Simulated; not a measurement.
**PH₄ (doublet): trial inputs and their diagnosis at distance P1–H2 = 2.390 Å**

3 inputs are run for PH₄ (doublet) as typed; the log has to tell whether the result can be used and what must change.

The runs use an electronic-structure code, Gaussian basis; the settings change from run to run.

15 further runs of the same task are left out: 11 that didn't finish, 4 set aside as unsound or not needed.

## 1. What is computed

The geometry derives from a PBE0/def2-TZVP stationary point (not a proven minimum). One bond is set to the value named and the two fragments are kept rigid.

5 atoms, charge 0, spin multiplicity 2.

Atoms are counted from 1 here; the program's logs count them from 0.

Bond lengths: P1–H3 1.410 Å, P1–H4 1.410 Å, P1–H5 1.519 Å. Angles: H3–P1–H4 99.8°, H3–P1–H5 92.8°, H4–P1–H5 92.8°.

Geometry (Å):

```
P     0.04371    0.00000    0.02500
H     0.22614    0.00000   -2.35802
H    -0.86454    1.07824    0.02500
H    -0.86454   -1.07824    0.02500
H     0.15966    0.00000    1.53967
```

## 2. Input 1

The input, in.yaml:

```yaml
crystal:
  periodic: [false, false, false]
  atoms:
    - {symbol: P, position_ang: [0.043713, 0.000000, 0.025003]}
    - {symbol: H, position_ang: [0.226137, 0.000000, -2.358024]}
    - {symbol: H, position_ang: [-0.864544, 1.078238, 0.025003]}
    - {symbol: H, position_ang: [-0.864544, -1.078238, 0.025003]}
    - {symbol: H, position_ang: [0.159663, 0.000000, 1.539671]}
basis:
  gaussian: {orbitals: 6-31G}
correlation: {method: fic_mrcisd_q, electrons: outside_noble_gas, active_space: {window: {electrons: 3, orbitals: 3}}}
scf: {omitted_lower_state_checks: [cluster_reference]}
magnetization: {spin_polarized: true, initial_magnetization: 1}
```

On the command line:

```
dft run in.yaml --threads 1 --pin off --events-out ev --progress --plain --max-ram 2393MiB
```

Standard output:

```text
Error: invalid value for `correlation.active_space`: it starts from restricted Hartree–Fock orbitals; set hamiltonian.xc: hf without magnetization.spin_polarized
```

It took 0.03 s on 1 thread of Intel Xeon Platinum 8259CL at 2.50GHz, shared host.

Diagnosis: The run was refused. An active space is asked on unrestricted orbitals. Cure: drop spin_polarized: true.

## 3. Input 2

The input, in.yaml:

```yaml
crystal:
  periodic: [false, false, false]
  atoms:
    - {symbol: P, position_ang: [0.043713, 0.000000, 0.025003]}
    - {symbol: H, position_ang: [0.226137, 0.000000, -2.358024]}
    - {symbol: H, position_ang: [-0.864544, 1.078238, 0.025003]}
    - {symbol: H, position_ang: [-0.864544, -1.078238, 0.025003]}
    - {symbol: H, position_ang: [0.159663, 0.000000, 1.539671]}
basis:
  gaussian: {orbitals: 6-31G}
magnetization: {spin_polarized: true, initial_magnetization: 2}
hamiltonian: {xc: {name: PBE}}
correlation: {method: ccsd_t, electrons: outside_noble_gas, diis_vectors: 4}
```

Same command.

Standard output:

```text
Error: a molecule whose nuclei and cores have a total charge of 19 cannot have a net charge of 0 together with 2 unpaired electrons
```

Wall time 0.03 s (1 thread of Intel Xeon Platinum 8259CL at 2.50GHz, shared host).

Diagnosis: The run was refused. The number of unpaired electrons doesn't fit the electron count. To mend it, make charge and initial_magnetization agree.

## 4. Input 3

The input, in.yaml:

```yaml
crystal:
  periodic: [false, false, false]
  atoms:
    - {symbol: P, position_ang: [0.043713, 0.000000, 0.025003]}
    - {symbol: H, position_ang: [0.226137, 0.000000, -2.358024]}
    - {symbol: H, position_ang: [-0.864544, 1.078238, 0.025003]}
    - {symbol: H, position_ang: [-0.864544, -1.078238, 0.025003]}
    - {symbol: H, position_ang: [0.159663, 0.000000, 1.539671]}
basis:
  gaussian: {orbitals: def2-mTZVP, fitting: {mean_field: def2-universal-jkfit}}
magnetization: {spin_polarized: false, initial_magnetization: 1}
correlation: {active_space: {window: {electrons: 3, orbitals: 3}, states: [{multiplicity: 2, irrep: Sigma, weights: [1]}]}}
```

Same command.

Standard output:

```text
Functional definition: HF
  name "HF"
  cite "Fock, Z. Phys. 61, 126 (1930) doi:10.1007/BF01340294"
  parent pbe
  exchange = exact_x
  correlation = 0
the irreps are read with x along [1.000, 0.000, 0.000], y along [-0.000, 0.000, 1.000] and z along [-0.000, -1.000, 0.000] of the geometry given
200 factors; integrals over basis functions are off by at most 1.1e0 eV
mean field evaluation 1: about -9330.9505 eV, gradient 1.0e1 eV
mean field evaluation 2: about -9331.9861 eV, gradient 3.9e0 eV
mean field evaluation 4: about -9332.2612 eV, gradient 3.1e-1 eV
mean field evaluation 8: about -9332.2619 eV, gradient 2.2e-6 eV
mean field -9332.26186733 eV, -342.9542979902 hartree, gradient 2.2e-6 eV, S^2 0.750000; 0 other end points of the search recorded, 0 dependent functions left out
reference -9332.26186733 eV, -342.9542979902 hartree; 10, 9 occupied and 24, 25 virtual orbitals, 200 factors
Error: the irrep Sigma is not accepted for these orbitals, which take A', A'', or 1 to 2
```

Run time: 0.24 s. Hardware: 1 thread of Intel Xeon Platinum 8259CL at 2.50GHz, shared host.

**Diagnosis.** The run stopped with an error. The symmetry label isn't in the molecule's group. Cure: name an irrep that the log lists.

## 5. How the runs ended

| input | level | ended | cause | time |
| --- | --- | --- | --- | --- |
| 1 | MRCISD+Q(3,3)/6-31G | refused | an active space is asked on unrestricted orbitals | 0.03 s |
| 2 | CCSD(T)/6-31G | refused | the number of unpaired electrons doesn't fit the electron count | 0.03 s |
| 3 | CASSCF(3,3)/def2-mTZVP | stopped by an error | the symmetry label isn't in the molecule's group | 0.24 s |

2 refused, 1 stopped by an error.
